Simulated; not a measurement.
With the unnamed program at the r²SCAN level (PAW), Mg2Si in the fluorite or antifluorite type structure (Fm-3m) relaxes to a = 6.338 Å. Si has 8 nearest neighbours from 2.74 Å (cubic); Mg has 4 nearest neighbours from 2.74 Å (tetrahedral). Against the elements it lies at -20 kJ/mol of atoms, with no fitted shifts.

It is gapped at this level: 0.45 eV (indirect). The valence maximum lies at Γ and the conduction minimum at X (3 equivalent valleys). The screened hybrid HSE06 puts the gap at 0.56 eV. The electron mass is 0.19, 0.19, 0.56 mₑ (principal values).

The bulk modulus is 58.1 GPa. The relaxed-ion elastic constants in GPa are C11 = 128, C12 = 23.2, C44 = 50.2. The elastic constants imply a Debye temperature near 597 K. Perturbation theory gives ε∞ = 12.8. Letting the ions move raises it to ε0 = 19.7. Born charges are Si -3.60, Mg +1.80 e. The phonon dispersion is stable (no imaginary branch). Without the LO–TO term the highest mode at Γ lies at 284 cm^-1. Bader charges are Si -3.11, Mg +1.56 e.

Measured, for comparison: gap (eV) 0.77 [indirect, Γ–X; temperature not stated; as given in Byungki Ryu, Sungjin Park, Eun-Ae Choi et al., Journal of the Korean Physical Society (2019), arXiv:1905.06140] against 0.45; HSE06 0.56; B₀ (GPa) 55.0 [temperature not stated; sources disagree; as given in M. Råsander, M. A. Moram, The Journal of Chemical Physics (2015), arXiv:1505.02379] against 58.1; C11 (GPa) 121 [temperature not stated; as given in M. Råsander, M. A. Moram, The Journal of Chemical Physics (2015), arXiv:1505.02379] against 128. The calculation is for a static lattice.

The cell was relaxed with r²SCAN under the symmetry of its start. The references are the lowest solids computed at this level, not always the standard phases.

Potentials: the later of the program's two PAW sets.
